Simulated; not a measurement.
Data sheet: V3Si (DFT)

V$_{3}$Si:
```
CELL_PARAMETERS angstrom
      4.67751     0.00000     0.00000
      0.00000     4.67751     0.00000
      0.00000     0.00000     4.67751
ATOMIC_POSITIONS crystal
  Si 0.00000 0.00000 0.00000
  Si 0.50000 0.50000 0.50000
  V  0.25000 0.00000 0.50000
  V  0.50000 0.75000 0.00000
  V  0.75000 0.00000 0.50000
  V  0.50000 0.25000 0.00000
  V  0.00000 0.50000 0.75000
  V  0.00000 0.50000 0.25000
```
The run is spin-polarised; directions of the spins, atom by atom: 0 0 0 0 0 0 0 0.

Space group Pm-3n (No. 223), A15 (Cr3Si type); conventional cell a = b = c = 4.678 Å, α = β = γ = 90.00°.

Method: DFT-r²SCAN with PAW potentials. Structure relaxed to zero pressure with the same functional. Other levels are named where they apply.

Cell and energy:

- Volume per atom = 12.79 Å³
- Density = 5.87 g/cm³
- Formation energy from the elements (no fitted shifts) = -49 kJ/mol of atoms

Electronic structure:

* **Electronic character**: metallic (no gap)
* **Density of states at the Fermi level**: 1.1 states/eV per atom (mean over ±0.08 eV)

Magnetism:

- Magnetic order = ferromagnetic
- Net moment = 0.20 μB per atom

Mechanics:

- Bulk modulus (Birch–Murnaghan fit): 205 GPa
- Pressure derivative B′: 3.9
- Elastic constants (relaxed ions, GPa): C11 = 308, C12 = 155, C44 = 79.8
- Mechanical stability: stable (all eigenvalues of C positive)
- Hill bulk and shear moduli: 206 and 78.5 GPa
- Young's modulus: 209 GPa
- Poisson's ratio: 0.33
- Debye temperature from the elastic constants: 522 K

Charges:

Bader charges: Si -1.49, V +0.50 e

Measured values beside these (the calculation is for a static lattice, so differences also hold thermal and zero-point effects unless the basis says static lattice):

| quantity | measured | r²SCAN | basis and source |
|---|---|---|---|
| a (Å) | 4.724 | 4.678 | temperature not stated; as given in arXiv:2309.11055 |
| B₀ (GPa) | 171 | 205 | room temperature; 300 K; as given in Z. W. Lu, Barry M. Klein, Physical Review Letters (1997), arXiv:cond-mat/9704251 |
| K_Hill (GPa) | 171 | 206 | room temperature; 300 K; as given in Z. W. Lu, Barry M. Klein, Physical Review Letters (1997), arXiv:cond-mat/9704251 |
| C44 (GPa) | 80.9 | 79.8 | room temperature; 300 K; as given in Z. W. Lu, Barry M. Klein, Physical Review Letters (1997), arXiv:cond-mat/9704251 |
| ΔH_f (eV/atom) | -0.48 | -0.51 | room temperature; 298 K; as given in Amanda Wang, Ryan Kingsbury, Matthew McDermott et al., Scientific Reports (2021), doi:10.1038/s41598-021-94550-5 |

Symmetry was held in the r²SCAN relaxation. Magnetic state: ferromagnetic, the only order run, not a proven ground state. Other orbital occupations within this spin state were not tried. As this level gives no gap, shear constants depend on the k-mesh and smearing (Fermi–Dirac, 0.1 eV here). The references are the lowest solids computed at this level, not always the standard phases.

Potentials: the later of the program's two PAW sets.
